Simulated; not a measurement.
# CH₂Li (doublet): PBE, r2SCAN, PBE0 over a scan of the distance C1–Li2, 6-31G, part 2 of 3

Gaussian basis; 6-31G, all electrons in the functionals. Earlier steps stand in the parts before.

## Step 17: r2SCAN, 2.340 Å

in.yaml

```yaml
crystal:
  periodic: [false, false, false]
  atoms:
    - {symbol: C, position_ang: [0.000000, 0.000000, 0.710681]}
    - {symbol: Li, position_ang: [0.000000, 0.000000, -1.629319]}
    - {symbol: H, position_ang: [0.000000, 0.876160, 1.375736]}
    - {symbol: H, position_ang: [0.000000, -0.876160, 1.375736]}
basis:
  gaussian: {orbitals: 6-31G}
magnetization: {spin_polarized: true, initial_magnetization: 1}
hamiltonian: {xc: {name: r2SCAN}}
output: {forces: true}
```

Run with:

```sh
> dft run in.yaml --threads 1 --pin off --events-out ev --progress --plain --max-ram 2393MiB
```

What it wrote:

```text
Functional definition: r2SCAN
  name "r2SCAN"
  cite "Furness, Kaplan, Ning, Perdew & Sun, J. Phys. Chem. Lett. 11, 8208 (2020) doi:10.1021/acs.jpclett.0c02405"
  cite "Furness, Kaplan, Ning, Perdew & Sun, J. Phys. Chem. Lett. 11, 9248 (2020) doi:10.1021/acs.jpclett.0c03077"
  parent r2scan
  parameter k0 = 0.174
  parameter k1 = 0.065
  parameter a1 = 4.9479
  exchange = r2scan_x(k0 = k0, k1 = k1, a1 = a1)
  correlation = r2scan_c
317 factors; integrals over basis functions are off by at most 2.8e-4 eV
mean field evaluation 1: about -1265.1666 eV, gradient 2.8e1 eV
mean field evaluation 2: about -1240.2208 eV, gradient 4.9e1 eV
mean field evaluation 4: about -1269.9529 eV, gradient 8.2e-1 eV
mean field evaluation 8: about -1269.9571 eV, gradient 2.2e-2 eV
mean field evaluation 16: about -1269.9572 eV, gradient 6.8e-5 eV
mean field -1269.95718422 eV, -46.6700657121 hartree, gradient 6.8e-5 eV, S^2 0.764008; 2 other end points of the search recorded, 0 dependent functions left out
the calculation of the forces begins
reference -1269.95721039 eV, -46.6700666739 hartree; 6, 5 occupied and 16, 17 virtual orbitals, 317 factors
Total energy: -1269.95721039 eV, -46.6700666739 hartree
Atom 0 at     0.000000     0.000000     0.710681 Å, force    -0.000000     0.000000    -1.456123 eV/Å
Atom 1 at     0.000000     0.000000    -1.629319 Å, force     0.000000     0.000000     1.738101 eV/Å
Atom 2 at     0.000000     0.876160     1.375736 Å, force     0.000000     0.371297    -0.140989 eV/Å
Atom 3 at     0.000000    -0.876160     1.375736 Å, force    -0.000000    -0.371297    -0.140989 eV/Å
Dipole moment:     0.000000    -0.000000    -1.188897 e Å
```

Wall time 1.3 s (1 thread of AMD EPYC 7B13, shared host).

From the report: ⟨S²⟩ of the determinant 0.764 (pure doublet: 0.75).

From 1.909 Å: +10.8 kcal/mol.

## Step 18: r2SCAN, 2.619 Å

in.yaml

```yaml
crystal:
  periodic: [false, false, false]
  atoms:
    - {symbol: C, position_ang: [0.000000, 0.000000, 0.803040]}
    - {symbol: Li, position_ang: [0.000000, 0.000000, -1.815960]}
    - {symbol: H, position_ang: [0.000000, 0.876160, 1.468095]}
    - {symbol: H, position_ang: [0.000000, -0.876160, 1.468095]}
basis:
  gaussian: {orbitals: 6-31G}
magnetization: {spin_polarized: true, initial_magnetization: 1}
hamiltonian: {xc: {name: r2SCAN}}
```

The command is unchanged.

What it wrote, cut to the lines that bear on the results:

```text
Functional definition: r2SCAN
  name "r2SCAN"
  cite "Furness, Kaplan, Ning, Perdew & Sun, J. Phys. Chem. Lett. 11, 8208 (2020) doi:10.1021/acs.jpclett.0c02405"
  cite "Furness, Kaplan, Ning, Perdew & Sun, J. Phys. Chem. Lett. 11, 9248 (2020) doi:10.1021/acs.jpclett.0c03077"
  parent r2scan
[...]
317 factors; integrals over basis functions are off by at most 2.8e-4 eV
[...]
mean field -1269.45334117 eV, -46.6515498218 hartree, gradient 5.6e-6 eV, S^2 0.807103; 5 other end points of the search recorded, 0 dependent functions left out
reference -1269.45336698 eV, -46.6515507701 hartree; 6, 5 occupied and 16, 17 virtual orbitals, 317 factors
Total energy: -1269.45336698 eV, -46.6515507701 hartree
```

It took 2.4 s on 1 thread of AMD EPYC 7B13, shared host.

From the report: ⟨S²⟩ of the determinant 0.807 (pure doublet: 0.75).

From 1.909 Å: +22.4 kcal/mol.

## Step 19: r2SCAN, 2.984 Å

in.yaml

```yaml
crystal:
  periodic: [false, false, false]
  atoms:
    - {symbol: C, position_ang: [0.000000, 0.000000, 0.923868]}
    - {symbol: Li, position_ang: [0.000000, 0.000000, -2.060132]}
    - {symbol: H, position_ang: [0.000000, 0.876160, 1.588923]}
    - {symbol: H, position_ang: [0.000000, -0.876160, 1.588923]}
basis:
  gaussian: {orbitals: 6-31G}
magnetization: {spin_polarized: true, initial_magnetization: 1}
hamiltonian: {xc: {name: r2SCAN}}
output: {forces: true}
```

The command is unchanged.

What it wrote:

```text
Functional definition: r2SCAN
  name "r2SCAN"
  cite "Furness, Kaplan, Ning, Perdew & Sun, J. Phys. Chem. Lett. 11, 8208 (2020) doi:10.1021/acs.jpclett.0c02405"
  cite "Furness, Kaplan, Ning, Perdew & Sun, J. Phys. Chem. Lett. 11, 9248 (2020) doi:10.1021/acs.jpclett.0c03077"
  parent r2scan
  parameter k0 = 0.174
  parameter k1 = 0.065
  parameter a1 = 4.9479
  exchange = r2scan_x(k0 = k0, k1 = k1, a1 = a1)
  correlation = r2scan_c
317 factors; integrals over basis functions are off by at most 2.8e-4 eV
mean field evaluation 1: about -1263.3043 eV, gradient 2.8e1 eV
mean field evaluation 2: about -1223.0462 eV, gradient 4.9e1 eV
mean field evaluation 4: about -1268.7138 eV, gradient 3.3e0 eV
mean field evaluation 8: about -1268.8072 eV, gradient 1.7e0 eV
mean field evaluation 16: about -1268.8666 eV, gradient 7.3e-5 eV
mean field evaluation 32: about -1268.8639 eV, gradient 2.7e-1 eV
mean field -1268.86658444 eV, -46.6299869094 hartree, gradient 7.3e-5 eV, S^2 0.996230; 4 other end points of the search recorded, 0 dependent functions left out
the calculation of the forces begins
reference -1268.86661037 eV, -46.6299878623 hartree; 6, 5 occupied and 16, 17 virtual orbitals, 317 factors
Total energy: -1268.86661037 eV, -46.6299878623 hartree
Atom 0 at     0.000000     0.000000     0.923868 Å, force    -0.000000     0.000000    -0.428926 eV/Å
Atom 1 at     0.000000     0.000000    -2.060132 Å, force     0.000000     0.000000     1.387391 eV/Å
Atom 2 at     0.000000     0.876160     1.588923 Å, force     0.000000     0.535394    -0.479233 eV/Å
Atom 3 at     0.000000    -0.876160     1.588923 Å, force     0.000000    -0.535394    -0.479233 eV/Å
Dipole moment:    -0.000000     0.000000    -1.178705 e Å
```

Wall time 2.9 s (1 thread of AMD EPYC 7B13, shared host).

From the report: ⟨S²⟩ of the determinant 0.996 (pure doublet: 0.75).

From 1.909 Å: +35.9 kcal/mol.

## Step 20: r2SCAN, 3.586 Å

in.yaml

```yaml
crystal:
  periodic: [false, false, false]
  atoms:
    - {symbol: C, position_ang: [0.000000, 0.000000, 1.123151]}
    - {symbol: Li, position_ang: [0.000000, 0.000000, -2.462849]}
    - {symbol: H, position_ang: [0.000000, 0.876160, 1.788206]}
    - {symbol: H, position_ang: [0.000000, -0.876160, 1.788206]}
basis:
  gaussian: {orbitals: 6-31G}
magnetization: {spin_polarized: true, initial_magnetization: 1}
hamiltonian: {xc: {name: r2SCAN}}
```

Same command.

What it wrote, cut to the lines that bear on the results:

```text
Functional definition: r2SCAN
  name "r2SCAN"
  cite "Furness, Kaplan, Ning, Perdew & Sun, J. Phys. Chem. Lett. 11, 8208 (2020) doi:10.1021/acs.jpclett.0c02405"
  cite "Furness, Kaplan, Ning, Perdew & Sun, J. Phys. Chem. Lett. 11, 9248 (2020) doi:10.1021/acs.jpclett.0c03077"
  parent r2scan
[...]
317 factors; integrals over basis functions are off by at most 2.9e-4 eV
[...]
mean field -1268.24095637 eV, -46.6069955020 hartree, gradient 3.5e-5 eV, S^2 1.312844; 4 other end points of the search recorded, 0 dependent functions left out
reference -1268.24098499 eV, -46.6069965538 hartree; 6, 5 occupied and 16, 17 virtual orbitals, 317 factors
Total energy: -1268.24098499 eV, -46.6069965538 hartree
```

It took 2.9 s on 1 thread of AMD EPYC 7B13, shared host.

From the report: ⟨S²⟩ of the determinant 1.313 (pure doublet: 0.75). The determinant of r2SCAN (⟨S²⟩ 1.31) is far from a pure spin state, so its energy mixes those of several spin states; that is harmless only where they are near-degenerate.

From 1.909 Å: +50.3 kcal/mol.

## Step 21: r2SCAN, 4.174 Å

in.yaml

```yaml
crystal:
  periodic: [false, false, false]
  atoms:
    - {symbol: C, position_ang: [0.000000, 0.000000, 1.317799]}
    - {symbol: Li, position_ang: [0.000000, 0.000000, -2.856201]}
    - {symbol: H, position_ang: [0.000000, 0.876160, 1.982854]}
    - {symbol: H, position_ang: [0.000000, -0.876160, 1.982854]}
basis:
  gaussian: {orbitals: 6-31G}
magnetization: {spin_polarized: true, initial_magnetization: 1}
hamiltonian: {xc: {name: r2SCAN}}
```

The command is unchanged.

What it wrote, cut to the lines that bear on the results:

```text
Functional definition: r2SCAN
  name "r2SCAN"
  cite "Furness, Kaplan, Ning, Perdew & Sun, J. Phys. Chem. Lett. 11, 8208 (2020) doi:10.1021/acs.jpclett.0c02405"
  cite "Furness, Kaplan, Ning, Perdew & Sun, J. Phys. Chem. Lett. 11, 9248 (2020) doi:10.1021/acs.jpclett.0c03077"
  parent r2scan
[...]
317 factors; integrals over basis functions are off by at most 2.9e-4 eV
[...]
mean field -1267.92096607 eV, -46.5952360755 hartree, gradient 6.7e-5 eV, S^2 1.517113; 3 other end points of the search recorded, 0 dependent functions left out
reference -1267.92099905 eV, -46.5952372873 hartree; 6, 5 occupied and 16, 17 virtual orbitals, 317 factors
Total energy: -1267.92099905 eV, -46.5952372873 hartree
```

Wall time 2.5 s (1 thread of AMD EPYC 7B13, shared host).

From the report: ⟨S²⟩ of the determinant 1.517 (pure doublet: 0.75). The determinant of r2SCAN (⟨S²⟩ 1.52) is far from a pure spin state, so its energy mixes those of several spin states; that is harmless only where they are near-degenerate.

From 1.909 Å: +57.7 kcal/mol.

## Step 22: r2SCAN, 5.153 Å

in.yaml

```yaml
crystal:
  periodic: [false, false, false]
  atoms:
    - {symbol: C, position_ang: [0.000000, 0.000000, 1.641882]}
    - {symbol: Li, position_ang: [0.000000, 0.000000, -3.511118]}
    - {symbol: H, position_ang: [0.000000, 0.876160, 2.306937]}
    - {symbol: H, position_ang: [0.000000, -0.876160, 2.306937]}
basis:
  gaussian: {orbitals: 6-31G}
magnetization: {spin_polarized: true, initial_magnetization: 1}
hamiltonian: {xc: {name: r2SCAN}}
```

Same command.

What it wrote, cut to the lines that bear on the results:

```text
Functional definition: r2SCAN
  name "r2SCAN"
  cite "Furness, Kaplan, Ning, Perdew & Sun, J. Phys. Chem. Lett. 11, 8208 (2020) doi:10.1021/acs.jpclett.0c02405"
  cite "Furness, Kaplan, Ning, Perdew & Sun, J. Phys. Chem. Lett. 11, 9248 (2020) doi:10.1021/acs.jpclett.0c03077"
  parent r2scan
[...]
317 factors; integrals over basis functions are off by at most 2.9e-4 eV
[...]
mean field -1267.71820743 eV, -46.5877848329 hartree, gradient 2.7e-5 eV, S^2 1.689451; 2 other end points of the search recorded, 0 dependent functions left out
reference -1267.71824035 eV, -46.5877860424 hartree; 6, 5 occupied and 16, 17 virtual orbitals, 317 factors
Total energy: -1267.71824035 eV, -46.5877860424 hartree
```

It took 1.9 s on 1 thread of AMD EPYC 7B13, shared host.

From the report: ⟨S²⟩ of the determinant 1.689 (pure doublet: 0.75). The determinant of r2SCAN (⟨S²⟩ 1.69) is far from a pure spin state, so its energy mixes those of several spin states; that is harmless only where they are near-degenerate.

From 1.909 Å: +62.4 kcal/mol.

## Step 23: r2SCAN, 6.407 Å

in.yaml

```yaml
crystal:
  periodic: [false, false, false]
  atoms:
    - {symbol: C, position_ang: [0.000000, 0.000000, 1.269223]}
    - {symbol: Li, position_ang: [0.000000, 0.000000, -5.137778]}
    - {symbol: H, position_ang: [0.000000, 0.876160, 1.934278]}
    - {symbol: H, position_ang: [0.000000, -0.876160, 1.934278]}
basis:
  gaussian: {orbitals: 6-31G}
magnetization: {spin_polarized: true, initial_magnetization: 1}
hamiltonian: {xc: {name: r2SCAN}}
```

Launched as before.

What it wrote, cut to the lines that bear on the results:

```text
Functional definition: r2SCAN
  name "r2SCAN"
  cite "Furness, Kaplan, Ning, Perdew & Sun, J. Phys. Chem. Lett. 11, 8208 (2020) doi:10.1021/acs.jpclett.0c02405"
  cite "Furness, Kaplan, Ning, Perdew & Sun, J. Phys. Chem. Lett. 11, 9248 (2020) doi:10.1021/acs.jpclett.0c03077"
  parent r2scan
[...]
317 factors; integrals over basis functions are off by at most 2.9e-4 eV
[...]
mean field -1267.66435352 eV, -46.5858057380 hartree, gradient 4.9e-6 eV, S^2 1.750001; 3 other end points of the search recorded, 0 dependent functions left out
reference -1267.66438022 eV, -46.5858067195 hartree; 6, 5 occupied and 16, 17 virtual orbitals, 317 factors
Total energy: -1267.66438022 eV, -46.5858067195 hartree
```

Wall time 1.8 s (1 thread of AMD EPYC 7B13, shared host).

From the report: ⟨S²⟩ of the determinant 1.750 (pure doublet: 0.75). The determinant of r2SCAN (⟨S²⟩ 1.75) is far from a pure spin state, so its energy mixes those of several spin states; that is harmless only where they are near-degenerate.

From 1.909 Å: +63.6 kcal/mol.

## Step 24: PBE0, 1.556 Å

in.yaml

```yaml
crystal:
  periodic: [false, false, false]
  atoms:
    - {symbol: C, position_ang: [0.000000, 0.000000, 0.451150]}
    - {symbol: Li, position_ang: [0.000000, 0.000000, -1.104850]}
    - {symbol: H, position_ang: [0.000000, 0.876160, 1.116205]}
    - {symbol: H, position_ang: [0.000000, -0.876160, 1.116205]}
basis:
  gaussian: {orbitals: 6-31G}
magnetization: {spin_polarized: true, initial_magnetization: 1}
hamiltonian: {xc: {name: PBE0}}
output: {orbitals: {seedname: orbitals}}
```

Launched as before.

What it wrote, cut to the lines that bear on the results:

```text
Functional definition: PBE0
  name "PBE0"
  cite "Adamo & Barone, J. Chem. Phys. 110, 6158 (1999) doi:10.1063/1.478522"
  cite "Perdew, Burke & Ernzerhof, Phys. Rev. Lett. 77, 3865 (1996) doi:10.1103/PhysRevLett.77.3865"
  parent pbe
[...]
317 factors; integrals over basis functions are off by at most 2.6e-4 eV
[...]
mean field -1268.34716266 eV, -46.6108985113 hartree, gradient 7.6e-5 eV, S^2 0.751970; 0 other end points of the search recorded, 0 dependent functions left out
reference -1268.34720304 eV, -46.6108999951 hartree; 6, 5 occupied and 16, 17 virtual orbitals, 317 factors
Total energy: -1268.34720304 eV, -46.6108999951 hartree
```

Run time: 0.54 s. Hardware: 1 thread of AMD EPYC 7B13, shared host.

From the report: ⟨S²⟩ of the determinant 0.752 (pure doublet: 0.75).

## Step 25: PBE0, 1.716 Å

in.yaml

```yaml
crystal:
  periodic: [false, false, false]
  atoms:
    - {symbol: C, position_ang: [0.000000, 0.000000, 0.504116]}
    - {symbol: Li, position_ang: [0.000000, 0.000000, -1.211884]}
    - {symbol: H, position_ang: [0.000000, 0.876160, 1.169171]}
    - {symbol: H, position_ang: [0.000000, -0.876160, 1.169171]}
basis:
  gaussian: {orbitals: 6-31G}
magnetization: {spin_polarized: true, initial_magnetization: 1}
hamiltonian: {xc: {name: PBE0}}
output: {orbitals: {seedname: orbitals}}
```

Launched as before.

What it wrote, cut to the lines that bear on the results:

```text
Functional definition: PBE0
  name "PBE0"
  cite "Adamo & Barone, J. Chem. Phys. 110, 6158 (1999) doi:10.1063/1.478522"
  cite "Perdew, Burke & Ernzerhof, Phys. Rev. Lett. 77, 3865 (1996) doi:10.1103/PhysRevLett.77.3865"
  parent pbe
[...]
317 factors; integrals over basis functions are off by at most 2.7e-4 eV
[...]
mean field -1269.07442142 eV, -46.6376247775 hartree, gradient 6.8e-5 eV, S^2 0.752238; 0 other end points of the search recorded, 0 dependent functions left out
reference -1269.07446067 eV, -46.6376262202 hartree; 6, 5 occupied and 16, 17 virtual orbitals, 317 factors
Total energy: -1269.07446067 eV, -46.6376262202 hartree
```

It took 0.48 s on 1 thread of AMD EPYC 7B13, shared host.

From the report: ⟨S²⟩ of the determinant 0.752 (pure doublet: 0.75).

## Step 26: PBE0, 1.909 Å

in.yaml

```yaml
crystal:
  periodic: [false, false, false]
  atoms:
    - {symbol: C, position_ang: [0.000000, 0.000000, 0.568010]}
    - {symbol: Li, position_ang: [0.000000, 0.000000, -1.341005]}
    - {symbol: H, position_ang: [0.000000, 0.876160, 1.233065]}
    - {symbol: H, position_ang: [0.000000, -0.876160, 1.233065]}
basis:
  gaussian: {orbitals: 6-31G}
magnetization: {spin_polarized: true, initial_magnetization: 1}
hamiltonian: {xc: {name: PBE0}}
output: {forces: true, orbitals: {seedname: orbitals}}
```

Same command.

What it wrote:

```text
Functional definition: PBE0
  name "PBE0"
  cite "Adamo & Barone, J. Chem. Phys. 110, 6158 (1999) doi:10.1063/1.478522"
  cite "Perdew, Burke & Ernzerhof, Phys. Rev. Lett. 77, 3865 (1996) doi:10.1103/PhysRevLett.77.3865"
  parent pbe
  parameter a = 0.25
  parameter kappa = 0.804
  parameter beta = 0.06672455060314922
  exchange = (1 - a)*pbe_x(kappa = kappa, mu = beta*pi^2/3) + a*exact_x
  correlation = pbe_c(beta = beta)
317 factors; integrals over basis functions are off by at most 2.7e-4 eV
mean field evaluation 1: about -1265.4438 eV, gradient 2.6e1 eV
mean field evaluation 2: about -1257.6275 eV, gradient 3.8e1 eV
mean field evaluation 4: about -1269.3065 eV, gradient 1.6e-1 eV
mean field evaluation 8: about -1269.3069 eV, gradient 1.1e-2 eV
mean field -1269.30691231 eV, -46.6461686604 hartree, gradient 6.9e-5 eV, S^2 0.752914; 0 other end points of the search recorded, 0 dependent functions left out
the calculation of the forces begins
reference -1269.30694805 eV, -46.6461699736 hartree; 6, 5 occupied and 16, 17 virtual orbitals, 317 factors
Total energy: -1269.30694805 eV, -46.6461699736 hartree
Atom 0 at     0.000000     0.000000     0.568010 Å, force     0.000000    -0.000000     0.011730 eV/Å
Atom 1 at     0.000000     0.000000    -1.341005 Å, force    -0.000000    -0.000000    -0.034831 eV/Å
Atom 2 at     0.000000     0.876160     1.233065 Å, force    -0.000000     0.244659     0.011551 eV/Å
Atom 3 at     0.000000    -0.876160     1.233065 Å, force    -0.000000    -0.244659     0.011551 eV/Å
Dipole moment:    -0.000000    -0.000000    -0.988464 e Å
```

Wall time 0.69 s (1 thread of AMD EPYC 7B13, shared host).

From the report: ⟨S²⟩ of the determinant 0.753 (pure doublet: 0.75).

## Step 27: PBE0, 2.140 Å

in.yaml

```yaml
crystal:
  periodic: [false, false, false]
  atoms:
    - {symbol: C, position_ang: [0.000000, 0.000000, 0.644474]}
    - {symbol: Li, position_ang: [0.000000, 0.000000, -1.495526]}
    - {symbol: H, position_ang: [0.000000, 0.876160, 1.309529]}
    - {symbol: H, position_ang: [0.000000, -0.876160, 1.309529]}
basis:
  gaussian: {orbitals: 6-31G}
magnetization: {spin_polarized: true, initial_magnetization: 1}
hamiltonian: {xc: {name: PBE0}}
output: {orbitals: {seedname: orbitals}}
```

Same command.

What it wrote, cut to the lines that bear on the results:

```text
Functional definition: PBE0
  name "PBE0"
  cite "Adamo & Barone, J. Chem. Phys. 110, 6158 (1999) doi:10.1063/1.478522"
  cite "Perdew, Burke & Ernzerhof, Phys. Rev. Lett. 77, 3865 (1996) doi:10.1103/PhysRevLett.77.3865"
  parent pbe
[...]
317 factors; integrals over basis functions are off by at most 2.7e-4 eV
[...]
mean field -1269.12617795 eV, -46.6395267950 hartree, gradient 1.1e-5 eV, S^2 0.754884; 0 other end points of the search recorded, 0 dependent functions left out
reference -1269.12621145 eV, -46.6395280263 hartree; 6, 5 occupied and 16, 17 virtual orbitals, 317 factors
Total energy: -1269.12621145 eV, -46.6395280263 hartree
```

Run time: 0.57 s. Hardware: 1 thread of AMD EPYC 7B13, shared host.

From the report: ⟨S²⟩ of the determinant 0.755 (pure doublet: 0.75).

From 1.909 Å: +4.2 kcal/mol.

## Step 28: PBE0, 2.340 Å

in.yaml

```yaml
crystal:
  periodic: [false, false, false]
  atoms:
    - {symbol: C, position_ang: [0.000000, 0.000000, 0.710681]}
    - {symbol: Li, position_ang: [0.000000, 0.000000, -1.629319]}
    - {symbol: H, position_ang: [0.000000, 0.876160, 1.375736]}
    - {symbol: H, position_ang: [0.000000, -0.876160, 1.375736]}
basis:
  gaussian: {orbitals: 6-31G}
magnetization: {spin_polarized: true, initial_magnetization: 1}
hamiltonian: {xc: {name: PBE0}}
output: {forces: true, orbitals: {seedname: orbitals}}
```

The command is unchanged.

What it wrote:

```text
Functional definition: PBE0
  name "PBE0"
  cite "Adamo & Barone, J. Chem. Phys. 110, 6158 (1999) doi:10.1063/1.478522"
  cite "Perdew, Burke & Ernzerhof, Phys. Rev. Lett. 77, 3865 (1996) doi:10.1103/PhysRevLett.77.3865"
  parent pbe
  parameter a = 0.25
  parameter kappa = 0.804
  parameter beta = 0.06672455060314922
  exchange = (1 - a)*pbe_x(kappa = kappa, mu = beta*pi^2/3) + a*exact_x
  correlation = pbe_c(beta = beta)
317 factors; integrals over basis functions are off by at most 2.8e-4 eV
mean field evaluation 1: about -1264.8975 eV, gradient 2.5e1 eV
mean field evaluation 2: about -1246.6060 eV, gradient 4.4e1 eV
mean field evaluation 4: about -1268.7934 eV, gradient 4.6e-1 eV
mean field evaluation 8: about -1268.7973 eV, gradient 6.5e-3 eV
mean field evaluation 16: about -1268.7973 eV, gradient 2.3e-5 eV
mean field -1268.79730138 eV, -46.6274408039 hartree, gradient 2.3e-5 eV, S^2 0.759318; 0 other end points of the search recorded, 0 dependent functions left out
the calculation of the forces begins
reference -1268.79733316 eV, -46.6274419720 hartree; 6, 5 occupied and 16, 17 virtual orbitals, 317 factors
Total energy: -1268.79733316 eV, -46.6274419720 hartree
Atom 0 at     0.000000     0.000000     0.710681 Å, force     0.000000     0.000000    -1.433530 eV/Å
Atom 1 at     0.000000     0.000000    -1.629319 Å, force    -0.000000    -0.000000     1.828861 eV/Å
Atom 2 at     0.000000     0.876160     1.375736 Å, force    -0.000000     0.351553    -0.197665 eV/Å
Atom 3 at     0.000000    -0.876160     1.375736 Å, force    -0.000000    -0.351553    -0.197665 eV/Å
Dipole moment:     0.000000    -0.000000    -1.187762 e Å
```

It took 0.67 s on 1 thread of AMD EPYC 7B13, shared host.

From the report: ⟨S²⟩ of the determinant 0.759 (pure doublet: 0.75).

From 1.909 Å: +11.8 kcal/mol.

## Step 29: PBE0, 2.619 Å

in.yaml

```yaml
crystal:
  periodic: [false, false, false]
  atoms:
    - {symbol: C, position_ang: [0.000000, 0.000000, 0.803040]}
    - {symbol: Li, position_ang: [0.000000, 0.000000, -1.815960]}
    - {symbol: H, position_ang: [0.000000, 0.876160, 1.468095]}
    - {symbol: H, position_ang: [0.000000, -0.876160, 1.468095]}
basis:
  gaussian: {orbitals: 6-31G}
magnetization: {spin_polarized: true, initial_magnetization: 1}
hamiltonian: {xc: {name: PBE0}}
output: {orbitals: {seedname: orbitals}}
```

Same command.

What it wrote, cut to the lines that bear on the results:

```text
Functional definition: PBE0
  name "PBE0"
  cite "Adamo & Barone, J. Chem. Phys. 110, 6158 (1999) doi:10.1063/1.478522"
  cite "Perdew, Burke & Ernzerhof, Phys. Rev. Lett. 77, 3865 (1996) doi:10.1103/PhysRevLett.77.3865"
  parent pbe
[...]
317 factors; integrals over basis functions are off by at most 2.8e-4 eV
[...]
mean field -1268.26681500 eV, -46.6079457890 hartree, gradient 3.3e-5 eV, S^2 0.781804; 4 other end points of the search recorded, 0 dependent functions left out
reference -1268.26684515 eV, -46.6079468971 hartree; 6, 5 occupied and 16, 17 virtual orbitals, 317 factors
Total energy: -1268.26684515 eV, -46.6079468971 hartree
```

Run time: 0.67 s. Hardware: 1 thread of AMD EPYC 7B13, shared host.

From the report: ⟨S²⟩ of the determinant 0.782 (pure doublet: 0.75).

From 1.909 Å: +24.0 kcal/mol.

(Continued in part 3 of 3.)
